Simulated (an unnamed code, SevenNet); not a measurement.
For 1T (CdI2-type) PtSe2, the machine-learned potential SevenNet-l3i5 (trained on PBE and PBE+U data) gives:

| Quantity | Result |
|---|---|
| lattice parameter a | 3.745 Å |
| c axis length | 6.501 Å |

Problem. What does r²SCANh (unnamed code, PAW) give for the same quantities?

Solution. 
- lattice constant a: 3.699 Å (falls by 1.2 %)
- lattice parameter c: 5.938 Å (shrinks by 8.7 %)

For comparison: lattice constant a 3.727 Å (measured, temperature not stated, no zero-point or thermal correction; as tabulated in Björkman (2014), arXiv:1406.2436); lattice parameter c 5.074 Å (measured, temperature not stated, zero-point anharmonic expansion removed (computed with revB86b-DF2); no thermal correction; as tabulated in Björkman (2014), arXiv:1406.2436).

Changes are worked out from the printed values.

Unless a cell is named, each level is at its own relaxed cell (SevenNet-l3i5 26.32, r²SCANh 23.45 Å³/atom).

Levels without +SOC leave out spin–orbit coupling, which shifts energies and cells of such heavy elements.

Caveats: the cell comes from a level without a dispersion term, which matters for the spacing of layers, chains or molecules (r²SCANh, and SevenNet-l3i5 through its PBE training data); the two cells hold the same kind of layers and differ mainly in the spacing between them; the cell moved over 20 % in volume from its start (SevenNet-l3i5). The unnamed code's density-functional and Hartree–Fock values are scalar-relativistic unless marked +SOC, with PAW data made under PBE.
